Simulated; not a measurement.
# MgSiH (quartet): PBE, r2SCAN, PBE0, B3LYP, BHLYP over a scan of the angle Mg2–Si1–H3, 6-31G

How well do these functionals follow the top wave-function level for MgSiH (quartet) over a scan of the angle Mg2–Si1–H3?

Method: 6-31G, all electrons in the functionals; program: unnamed code, Gaussian basis.

Plan: PBE, r2SCAN, PBE0, B3LYP, BHLYP, at 72.0°; 91.0°; 101.6°; 124.9°; 137.6°; 156.9°; 180.0°.

21 further runs of the same task are left out: 2 for a known fault of the program, 11 that didn't finish, 8 set aside as unsound or not needed. Runs told in other sessions of the task aren't counted.

### Step 1. The system

The geometry derives from a PBE0/def2-TZVP stationary point (not a proven minimum). One angle is set to the value named; bond lengths are kept.

3 atoms, charge 0, spin multiplicity 4.

Atoms are counted from 1 here; the program's logs count them from 0.

Bond lengths: Si1–Mg2 2.479 Å, Si1–H3 1.497 Å. Angles: Mg2–Si1–H3 180.0°.

No dispersion term is added. B3LYP takes the VWN-RPA correlation.

The geometry shown and the zero of energy belong to the point 180.0°. The yardstick, FCI, and other wave-function levels (R restricted, U unrestricted, valence and pair active spaces) come from earlier runs.

### Step 2. PBE, 72.0°

The input, in.yaml:

```yaml
crystal:
  periodic: [false, false, false]
  atoms:
    - {symbol: Si, position_ang: [-0.935782, 0.000000, 0.646676]}
    - {symbol: Mg, position_ang: [1.069933, 0.000000, -0.810561]}
    - {symbol: H, position_ang: [0.274993, 0.000000, 1.526355]}
basis:
  gaussian: {orbitals: 6-31G}
magnetization: {spin_polarized: true, initial_magnetization: 3}
hamiltonian: {xc: {name: PBE}}
output: {orbitals: {seedname: orbitals}}
```

Started as:

```
dft run in.yaml --threads 1 --pin off --events-out ev --progress --plain --max-ram 2393MiB
```

The program printed, shortened:

```text
Functional definition: PBE
  name "PBE"
  cite "Perdew, Burke & Ernzerhof, Phys. Rev. Lett. 77, 3865 (1996) doi:10.1103/PhysRevLett.77.3865"
  parent pbe
[...]
304 factors; integrals over basis functions are off by at most 2.0e-4 eV
[...]
mean field -13325.90782105 eV, -489.7180797989 hartree, gradient 2.5e-5 eV, S^2 3.752679; 3 other end points of the search recorded, 0 dependent functions left out
reference -13325.90785847 eV, -489.7180811741 hartree; 15, 12 occupied and 13, 16 virtual orbitals, 304 factors
Total energy: -13325.90785847 eV, -489.7180811741 hartree
```

It took 1.3 s on 1 thread of Arm Neoverse V2, shared host.

From the report: ⟨S²⟩ of the determinant 3.753 (pure quartet: 3.75).

### Step 3. PBE, 91.0°

The input, in.yaml:

```yaml
crystal:
  periodic: [false, false, false]
  atoms:
    - {symbol: Si, position_ang: [-0.810735, 0.000000, 0.784712]}
    - {symbol: Mg, position_ang: [0.926960, 0.000000, -0.983579]}
    - {symbol: H, position_ang: [0.238246, 0.000000, 1.852162]}
basis:
  gaussian: {orbitals: 6-31G}
magnetization: {spin_polarized: true, initial_magnetization: 3}
hamiltonian: {xc: {name: PBE}}
output: {orbitals: {seedname: orbitals}}
```

The command is unchanged.

The program printed, shortened:

```text
Functional definition: PBE
  name "PBE"
  cite "Perdew, Burke & Ernzerhof, Phys. Rev. Lett. 77, 3865 (1996) doi:10.1103/PhysRevLett.77.3865"
  parent pbe
[...]
304 factors; integrals over basis functions are off by at most 2.0e-4 eV
[...]
mean field -13326.18010809 eV, -489.7280861631 hartree, gradient 3.6e-5 eV, S^2 3.753040; 0 other end points of the search recorded, 0 dependent functions left out
reference -13326.18014529 eV, -489.7280875301 hartree; 15, 12 occupied and 13, 16 virtual orbitals, 304 factors
Total energy: -13326.18014529 eV, -489.7280875301 hartree
```

Run time: 0.78 s. Hardware: 1 thread of Arm Neoverse V2, shared host.

From the report: ⟨S²⟩ of the determinant 3.753 (pure quartet: 3.75).

### Step 4. PBE, 101.6°

The input, in.yaml:

```yaml
crystal:
  periodic: [false, false, false]
  atoms:
    - {symbol: Si, position_ang: [-0.731062, 0.000000, 0.852587]}
    - {symbol: Mg, position_ang: [0.835865, 0.000000, -1.068656]}
    - {symbol: H, position_ang: [0.214833, 0.000000, 2.012369]}
basis:
  gaussian: {orbitals: 6-31G}
magnetization: {spin_polarized: true, initial_magnetization: 3}
hamiltonian: {xc: {name: PBE}}
output: {orbitals: {seedname: orbitals}}
```

Same command.

The program printed, shortened:

```text
Functional definition: PBE
  name "PBE"
  cite "Perdew, Burke & Ernzerhof, Phys. Rev. Lett. 77, 3865 (1996) doi:10.1103/PhysRevLett.77.3865"
  parent pbe
[...]
304 factors; integrals over basis functions are off by at most 2.0e-4 eV
[...]
mean field -13326.33819314 eV, -489.7338956813 hartree, gradient 3.4e-5 eV, S^2 3.753119; 0 other end points of the search recorded, 0 dependent functions left out
reference -13326.33823023 eV, -489.7338970446 hartree; 15, 12 occupied and 13, 16 virtual orbitals, 304 factors
Total energy: -13326.33823023 eV, -489.7338970446 hartree
```

Wall time 0.72 s (1 thread of Arm Neoverse V2, shared host).

From the report: ⟨S²⟩ of the determinant 3.753 (pure quartet: 3.75).

### Step 5. PBE, 124.9°

The input, in.yaml:

```yaml
crystal:
  periodic: [false, false, false]
  atoms:
    - {symbol: Si, position_ang: [-0.534995, 0.000000, 0.975437]}
    - {symbol: Mg, position_ang: [0.611691, 0.000000, -1.222640]}
    - {symbol: H, position_ang: [0.157216, 0.000000, 2.302334]}
basis:
  gaussian: {orbitals: 6-31G}
magnetization: {spin_polarized: true, initial_magnetization: 3}
hamiltonian: {xc: {name: PBE}}
output: {orbitals: {seedname: orbitals}}
```

Same command.

The program printed, shortened:

```text
Functional definition: PBE
  name "PBE"
  cite "Perdew, Burke & Ernzerhof, Phys. Rev. Lett. 77, 3865 (1996) doi:10.1103/PhysRevLett.77.3865"
  parent pbe
[...]
304 factors; integrals over basis functions are off by at most 2.0e-4 eV
[...]
mean field -13326.59492308 eV, -489.7433303328 hartree, gradient 4.0e-5 eV, S^2 3.753291; 0 other end points of the search recorded, 0 dependent functions left out
reference -13326.59496113 eV, -489.7433317312 hartree; 15, 12 occupied and 13, 16 virtual orbitals, 304 factors
Total energy: -13326.59496113 eV, -489.7433317312 hartree
```

Wall time 0.99 s (1 thread of Arm Neoverse V2, shared host).

From the report: ⟨S²⟩ of the determinant 3.753 (pure quartet: 3.75).

### Step 6. PBE, 137.6°

The input, in.yaml:

```yaml
crystal:
  periodic: [false, false, false]
  atoms:
    - {symbol: Si, position_ang: [-0.418288, 0.000000, 1.025734]}
    - {symbol: Mg, position_ang: [0.478252, 0.000000, -1.285683]}
    - {symbol: H, position_ang: [0.122920, 0.000000, 2.421050]}
basis:
  gaussian: {orbitals: 6-31G}
magnetization: {spin_polarized: true, initial_magnetization: 3}
hamiltonian: {xc: {name: PBE}}
output: {orbitals: {seedname: orbitals}}
```

Same command.

The program printed, shortened:

```text
Functional definition: PBE
  name "PBE"
  cite "Perdew, Burke & Ernzerhof, Phys. Rev. Lett. 77, 3865 (1996) doi:10.1103/PhysRevLett.77.3865"
  parent pbe
[...]
304 factors; integrals over basis functions are off by at most 2.0e-4 eV
[...]
mean field -13326.68264707 eV, -489.7465541299 hartree, gradient 4.3e-5 eV, S^2 3.753442; 0 other end points of the search recorded, 0 dependent functions left out
reference -13326.68268540 eV, -489.7465555385 hartree; 15, 12 occupied and 13, 16 virtual orbitals, 304 factors
Total energy: -13326.68268540 eV, -489.7465555385 hartree
```

Wall time 0.81 s (1 thread of Arm Neoverse V2, shared host).

From the report: ⟨S²⟩ of the determinant 3.753 (pure quartet: 3.75).

### Step 7. PBE, 156.9°

The input, in.yaml:

```yaml
crystal:
  periodic: [false, false, false]
  atoms:
    - {symbol: Si, position_ang: [-0.265349, 0.000000, 0.320901]}
    - {symbol: Mg, position_ang: [0.231044, 0.000000, -2.108096]}
    - {symbol: H, position_ang: [0.034305, 0.000000, 1.787195]}
basis:
  gaussian: {orbitals: 6-31G}
magnetization: {spin_polarized: true, initial_magnetization: 3}
hamiltonian: {xc: {name: PBE}}
output: {orbitals: {seedname: orbitals}}
```

The command is unchanged.

The program printed, shortened:

```text
Functional definition: PBE
  name "PBE"
  cite "Perdew, Burke & Ernzerhof, Phys. Rev. Lett. 77, 3865 (1996) doi:10.1103/PhysRevLett.77.3865"
  parent pbe
[...]
304 factors; integrals over basis functions are off by at most 2.0e-4 eV
[...]
mean field -13326.76025350 eV, -489.7494061135 hartree, gradient 4.6e-5 eV, S^2 3.753677; 0 other end points of the search recorded, 0 dependent functions left out
reference -13326.76029092 eV, -489.7494074889 hartree; 15, 12 occupied and 13, 16 virtual orbitals, 304 factors
Total energy: -13326.76029092 eV, -489.7494074889 hartree
```

Run time: 0.81 s. Hardware: 1 thread of Arm Neoverse V2, shared host.

From the report: ⟨S²⟩ of the determinant 3.754 (pure quartet: 3.75).

### Step 8. PBE, 180.0°

The input, in.yaml:

```yaml
crystal:
  periodic: [false, false, false]
  atoms:
    - {symbol: Si, position_ang: [0.000000, 0.000000, 0.327533]}
    - {symbol: Mg, position_ang: [0.000000, 0.000000, -2.151667]}
    - {symbol: H, position_ang: [0.000000, 0.000000, 1.824133]}
basis:
  gaussian: {orbitals: 6-31G}
magnetization: {spin_polarized: true, initial_magnetization: 3}
hamiltonian: {xc: {name: PBE}}
output: {orbitals: {seedname: orbitals}}
```

Launched as before.

The program printed, shortened:

```text
Functional definition: PBE
  name "PBE"
  cite "Perdew, Burke & Ernzerhof, Phys. Rev. Lett. 77, 3865 (1996) doi:10.1103/PhysRevLett.77.3865"
  parent pbe
[...]
304 factors; integrals over basis functions are off by at most 1.9e-4 eV
[...]
mean field -13326.78890680 eV, -489.7504591029 hartree, gradient 1.4e-5 eV, S^2 3.753815; 0 other end points of the search recorded, 0 dependent functions left out
reference -13326.78894460 eV, -489.7504604920 hartree; 15, 12 occupied and 13, 16 virtual orbitals, 304 factors
Total energy: -13326.78894460 eV, -489.7504604920 hartree
```

Wall time 0.75 s (1 thread of Arm Neoverse V2, shared host).

From the report: ⟨S²⟩ of the determinant 3.754 (pure quartet: 3.75).

### Step 9. r2SCAN, 72.0°

The input, in.yaml:

```yaml
crystal:
  periodic: [false, false, false]
  atoms:
    - {symbol: Si, position_ang: [-0.935782, 0.000000, 0.646676]}
    - {symbol: Mg, position_ang: [1.069933, 0.000000, -0.810561]}
    - {symbol: H, position_ang: [0.274993, 0.000000, 1.526355]}
basis:
  gaussian: {orbitals: 6-31G}
magnetization: {spin_polarized: true, initial_magnetization: 3}
hamiltonian: {xc: {name: r2SCAN}}
```

The command is unchanged.

The program printed, shortened:

```text
Functional definition: r2SCAN
  name "r2SCAN"
  cite "Furness, Kaplan, Ning, Perdew & Sun, J. Phys. Chem. Lett. 11, 8208 (2020) doi:10.1021/acs.jpclett.0c02405"
  cite "Furness, Kaplan, Ning, Perdew & Sun, J. Phys. Chem. Lett. 11, 9248 (2020) doi:10.1021/acs.jpclett.0c03077"
  parent r2scan
[...]
304 factors; integrals over basis functions are off by at most 2.0e-4 eV
[...]
mean field -13332.01617651 eV, -489.9425577216 hartree, gradient 3.6e-5 eV, S^2 3.755653; 2 other end points of the search recorded, 0 dependent functions left out
reference -13332.01619414 eV, -489.9425583696 hartree; 15, 12 occupied and 13, 16 virtual orbitals, 304 factors
Total energy: -13332.01619414 eV, -489.9425583696 hartree
```

It took 2.4 s on 1 thread of Arm Neoverse V2, shared host.

From the report: ⟨S²⟩ of the determinant 3.756 (pure quartet: 3.75).

### Step 10. r2SCAN, 91.0°

The input, in.yaml:

```yaml
crystal:
  periodic: [false, false, false]
  atoms:
    - {symbol: Si, position_ang: [-0.810735, 0.000000, 0.784712]}
    - {symbol: Mg, position_ang: [0.926960, 0.000000, -0.983579]}
    - {symbol: H, position_ang: [0.238246, 0.000000, 1.852162]}
basis:
  gaussian: {orbitals: 6-31G}
magnetization: {spin_polarized: true, initial_magnetization: 3}
hamiltonian: {xc: {name: r2SCAN}}
```

Launched as before.

The program printed, shortened:

```text
Functional definition: r2SCAN
  name "r2SCAN"
  cite "Furness, Kaplan, Ning, Perdew & Sun, J. Phys. Chem. Lett. 11, 8208 (2020) doi:10.1021/acs.jpclett.0c02405"
  cite "Furness, Kaplan, Ning, Perdew & Sun, J. Phys. Chem. Lett. 11, 9248 (2020) doi:10.1021/acs.jpclett.0c03077"
  parent r2scan
[...]
304 factors; integrals over basis functions are off by at most 2.0e-4 eV
[...]
mean field -13332.26464294 eV, -489.9516886944 hartree, gradient 3.1e-5 eV, S^2 3.756655; 0 other end points of the search recorded, 0 dependent functions left out
reference -13332.26466032 eV, -489.9516893332 hartree; 15, 12 occupied and 13, 16 virtual orbitals, 304 factors
Total energy: -13332.26466032 eV, -489.9516893332 hartree
```

Run time: 2 s. Hardware: 1 thread of Arm Neoverse V2, shared host.

From the report: ⟨S²⟩ of the determinant 3.757 (pure quartet: 3.75).

### Step 11. r2SCAN, 101.6°

The input, in.yaml:

```yaml
crystal:
  periodic: [false, false, false]
  atoms:
    - {symbol: Si, position_ang: [-0.731062, 0.000000, 0.852587]}
    - {symbol: Mg, position_ang: [0.835865, 0.000000, -1.068656]}
    - {symbol: H, position_ang: [0.214833, 0.000000, 2.012369]}
basis:
  gaussian: {orbitals: 6-31G}
magnetization: {spin_polarized: true, initial_magnetization: 3}
hamiltonian: {xc: {name: r2SCAN}}
output: {forces: true}
```

The command is unchanged.

The program printed:

```text
Functional definition: r2SCAN
  name "r2SCAN"
  cite "Furness, Kaplan, Ning, Perdew & Sun, J. Phys. Chem. Lett. 11, 8208 (2020) doi:10.1021/acs.jpclett.0c02405"
  cite "Furness, Kaplan, Ning, Perdew & Sun, J. Phys. Chem. Lett. 11, 9248 (2020) doi:10.1021/acs.jpclett.0c03077"
  parent r2scan
  parameter k0 = 0.174
  parameter k1 = 0.065
  parameter a1 = 4.9479
  exchange = r2scan_x(k0 = k0, k1 = k1, a1 = a1)
  correlation = r2scan_c
304 factors; integrals over basis functions are off by at most 2.0e-4 eV
mean field evaluation 1: about -13331.4622 eV, gradient 7.9e0 eV
mean field evaluation 2: about -13329.7889 eV, gradient 1.4e1 eV
mean field evaluation 4: about -13332.4173 eV, gradient 4.2e-1 eV
mean field evaluation 8: about -13332.4187 eV, gradient 9.5e-3 eV
mean field -13332.41873626 eV, -489.9573515195 hartree, gradient 7.1e-5 eV, S^2 3.757198; 0 other end points of the search recorded, 0 dependent functions left out
the calculation of the forces begins
reference -13332.41875364 eV, -489.9573521584 hartree; 15, 12 occupied and 13, 16 virtual orbitals, 304 factors
Total energy: -13332.41875364 eV, -489.9573521584 hartree
Atom 0 at    -0.731062     0.000000     0.852587 Å, force    -0.231928    -0.000000    -0.067783 eV/Å
Atom 1 at     0.835865     0.000000    -1.068656 Å, force     0.222393     0.000000    -0.773448 eV/Å
Atom 2 at     0.214833     0.000000     2.012369 Å, force     0.009535     0.000000     0.841231 eV/Å
Dipole moment:     0.245719    -0.000000    -0.237884 e Å
```

It took 2.2 s on 1 thread of Arm Neoverse V2, shared host.

From the report: ⟨S²⟩ of the determinant 3.757 (pure quartet: 3.75).

### Step 12. r2SCAN, 124.9°

The input, in.yaml:

```yaml
crystal:
  periodic: [false, false, false]
  atoms:
    - {symbol: Si, position_ang: [-0.534995, 0.000000, 0.975437]}
    - {symbol: Mg, position_ang: [0.611691, 0.000000, -1.222640]}
    - {symbol: H, position_ang: [0.157216, 0.000000, 2.302334]}
basis:
  gaussian: {orbitals: 6-31G}
magnetization: {spin_polarized: true, initial_magnetization: 3}
hamiltonian: {xc: {name: r2SCAN}}
output: {forces: true}
```

Launched as before.

The program printed:

```text
Functional definition: r2SCAN
  name "r2SCAN"
  cite "Furness, Kaplan, Ning, Perdew & Sun, J. Phys. Chem. Lett. 11, 8208 (2020) doi:10.1021/acs.jpclett.0c02405"
  cite "Furness, Kaplan, Ning, Perdew & Sun, J. Phys. Chem. Lett. 11, 9248 (2020) doi:10.1021/acs.jpclett.0c03077"
  parent r2scan
  parameter k0 = 0.174
  parameter k1 = 0.065
  parameter a1 = 4.9479
  exchange = r2scan_x(k0 = k0, k1 = k1, a1 = a1)
  correlation = r2scan_c
304 factors; integrals over basis functions are off by at most 2.0e-4 eV
mean field evaluation 1: about -13331.6630 eV, gradient 8.1e0 eV
mean field evaluation 2: about -13329.8260 eV, gradient 1.4e1 eV
mean field evaluation 4: about -13332.6759 eV, gradient 3.5e-1 eV
mean field evaluation 8: about -13332.6769 eV, gradient 7.3e-3 eV
mean field -13332.67687544 eV, -489.9668379595 hartree, gradient 7.1e-5 eV, S^2 3.758171; 0 other end points of the search recorded, 0 dependent functions left out
the calculation of the forces begins
reference -13332.67689302 eV, -489.9668386056 hartree; 15, 12 occupied and 13, 16 virtual orbitals, 304 factors
Total energy: -13332.67689302 eV, -489.9668386056 hartree
Atom 0 at    -0.534995     0.000000     0.975437 Å, force    -0.040185     0.000000     0.076710 eV/Å
Atom 1 at     0.611691     0.000000    -1.222640 Å, force     0.111627    -0.000000    -0.631625 eV/Å
Atom 2 at     0.157216     0.000000     2.302334 Å, force    -0.071442    -0.000000     0.554915 eV/Å
Dipole moment:     0.243024     0.000000    -0.283866 e Å
```

It took 2.5 s on 1 thread of Arm Neoverse V2, shared host.

From the report: ⟨S²⟩ of the determinant 3.758 (pure quartet: 3.75).

### Step 13. r2SCAN, 137.6°

The input, in.yaml:

```yaml
crystal:
  periodic: [false, false, false]
  atoms:
    - {symbol: Si, position_ang: [-0.418288, 0.000000, 1.025734]}
    - {symbol: Mg, position_ang: [0.478252, 0.000000, -1.285683]}
    - {symbol: H, position_ang: [0.122920, 0.000000, 2.421050]}
basis:
  gaussian: {orbitals: 6-31G}
magnetization: {spin_polarized: true, initial_magnetization: 3}
hamiltonian: {xc: {name: r2SCAN}}
output: {forces: true}
```

Same command.

The program printed:

```text
Functional definition: r2SCAN
  name "r2SCAN"
  cite "Furness, Kaplan, Ning, Perdew & Sun, J. Phys. Chem. Lett. 11, 8208 (2020) doi:10.1021/acs.jpclett.0c02405"
  cite "Furness, Kaplan, Ning, Perdew & Sun, J. Phys. Chem. Lett. 11, 9248 (2020) doi:10.1021/acs.jpclett.0c03077"
  parent r2scan
  parameter k0 = 0.174
  parameter k1 = 0.065
  parameter a1 = 4.9479
  exchange = r2scan_x(k0 = k0, k1 = k1, a1 = a1)
  correlation = r2scan_c
304 factors; integrals over basis functions are off by at most 2.0e-4 eV
mean field evaluation 1: about -13331.6612 eV, gradient 8.4e0 eV
mean field evaluation 2: about -13329.2455 eV, gradient 1.6e1 eV
mean field evaluation 4: about -13332.7645 eV, gradient 3.2e-1 eV
mean field evaluation 8: about -13332.7655 eV, gradient 6.7e-3 eV
mean field -13332.76554568 eV, -489.9700965306 hartree, gradient 7.4e-5 eV, S^2 3.758725; 0 other end points of the search recorded, 0 dependent functions left out
the calculation of the forces begins
reference -13332.76556343 eV, -489.9700971828 hartree; 15, 12 occupied and 13, 16 virtual orbitals, 304 factors
Total energy: -13332.76556343 eV, -489.9700971828 hartree
Atom 0 at    -0.418288     0.000000     1.025734 Å, force     0.002085    -0.000000     0.058607 eV/Å
Atom 1 at     0.478252     0.000000    -1.285683 Å, force     0.056500     0.000000    -0.508307 eV/Å
Atom 2 at     0.122920     0.000000     2.421050 Å, force    -0.058585     0.000000     0.449700 eV/Å
Dipole moment:     0.229077    -0.000000    -0.333334 e Å
```

It took 2.5 s on 1 thread of Arm Neoverse V2, shared host.

From the report: ⟨S²⟩ of the determinant 3.759 (pure quartet: 3.75).

### Step 14. r2SCAN, 156.9°

The input, in.yaml:

```yaml
crystal:
  periodic: [false, false, false]
  atoms:
    - {symbol: Si, position_ang: [-0.265349, 0.000000, 0.320901]}
    - {symbol: Mg, position_ang: [0.231044, 0.000000, -2.108096]}
    - {symbol: H, position_ang: [0.034305, 0.000000, 1.787195]}
basis:
  gaussian: {orbitals: 6-31G}
magnetization: {spin_polarized: true, initial_magnetization: 3}
hamiltonian: {xc: {name: r2SCAN}}
```

The command is unchanged.

The program printed, shortened:

```text
Functional definition: r2SCAN
  name "r2SCAN"
  cite "Furness, Kaplan, Ning, Perdew & Sun, J. Phys. Chem. Lett. 11, 8208 (2020) doi:10.1021/acs.jpclett.0c02405"
  cite "Furness, Kaplan, Ning, Perdew & Sun, J. Phys. Chem. Lett. 11, 9248 (2020) doi:10.1021/acs.jpclett.0c03077"
  parent r2scan
[...]
304 factors; integrals over basis functions are off by at most 2.0e-4 eV
[...]
mean field -13332.84287367 eV, -489.9729382819 hartree, gradient 2.1e-5 eV, S^2 3.759393; 0 other end points of the search recorded, 0 dependent functions left out
reference -13332.84289127 eV, -489.9729389288 hartree; 15, 12 occupied and 13, 16 virtual orbitals, 304 factors
Total energy: -13332.84289127 eV, -489.9729389288 hartree
```

Wall time 2.2 s (1 thread of Arm Neoverse V2, shared host).

From the report: ⟨S²⟩ of the determinant 3.759 (pure quartet: 3.75).

### Step 15. r2SCAN, 180.0°

The input, in.yaml:

```yaml
crystal:
  periodic: [false, false, false]
  atoms:
    - {symbol: Si, position_ang: [0.000000, 0.000000, 0.327533]}
    - {symbol: Mg, position_ang: [0.000000, 0.000000, -2.151667]}
    - {symbol: H, position_ang: [0.000000, 0.000000, 1.824133]}
basis:
  gaussian: {orbitals: 6-31G}
magnetization: {spin_polarized: true, initial_magnetization: 3}
hamiltonian: {xc: {name: r2SCAN}}
```

Same command.

The program printed, shortened:

```text
Functional definition: r2SCAN
  name "r2SCAN"
  cite "Furness, Kaplan, Ning, Perdew & Sun, J. Phys. Chem. Lett. 11, 8208 (2020) doi:10.1021/acs.jpclett.0c02405"
  cite "Furness, Kaplan, Ning, Perdew & Sun, J. Phys. Chem. Lett. 11, 9248 (2020) doi:10.1021/acs.jpclett.0c03077"
  parent r2scan
[...]
304 factors; integrals over basis functions are off by at most 1.9e-4 eV
[...]
mean field -13332.87059939 eV, -489.9739571832 hartree, gradient 6.7e-5 eV, S^2 3.759707; 0 other end points of the search recorded, 0 dependent functions left out
reference -13332.87061705 eV, -489.9739578324 hartree; 15, 12 occupied and 13, 16 virtual orbitals, 304 factors
Total energy: -13332.87061705 eV, -489.9739578324 hartree
```

Wall time 2.2 s (1 thread of Arm Neoverse V2, shared host).

From the report: ⟨S²⟩ of the determinant 3.760 (pure quartet: 3.75).

### Step 16. PBE0, 72.0°

The input, in.yaml:

```yaml
crystal:
  periodic: [false, false, false]
  atoms:
    - {symbol: Si, position_ang: [-0.935782, 0.000000, 0.646676]}
    - {symbol: Mg, position_ang: [1.069933, 0.000000, -0.810561]}
    - {symbol: H, position_ang: [0.274993, 0.000000, 1.526355]}
basis:
  gaussian: {orbitals: 6-31G}
magnetization: {spin_polarized: true, initial_magnetization: 3}
hamiltonian: {xc: {name: PBE0}}
output: {orbitals: {seedname: orbitals}}
```

Launched as before.

The program printed, shortened:

```text
Functional definition: PBE0
  name "PBE0"
  cite "Adamo & Barone, J. Chem. Phys. 110, 6158 (1999) doi:10.1063/1.478522"
  cite "Perdew, Burke & Ernzerhof, Phys. Rev. Lett. 77, 3865 (1996) doi:10.1103/PhysRevLett.77.3865"
  parent pbe
[...]
304 factors; integrals over basis functions are off by at most 2.0e-4 eV
[...]
mean field -13327.20656306 eV, -489.7658076873 hartree, gradient 4.1e-5 eV, S^2 3.753438; 2 other end points of the search recorded, 0 dependent functions left out
reference -13327.20659116 eV, -489.7658087202 hartree; 15, 12 occupied and 13, 16 virtual orbitals, 304 factors
Total energy: -13327.20659116 eV, -489.7658087202 hartree
```

Wall time 1.6 s (1 thread of Arm Neoverse V2, shared host).

From the report: ⟨S²⟩ of the determinant 3.753 (pure quartet: 3.75).

(Continued in part 2 of 3.)
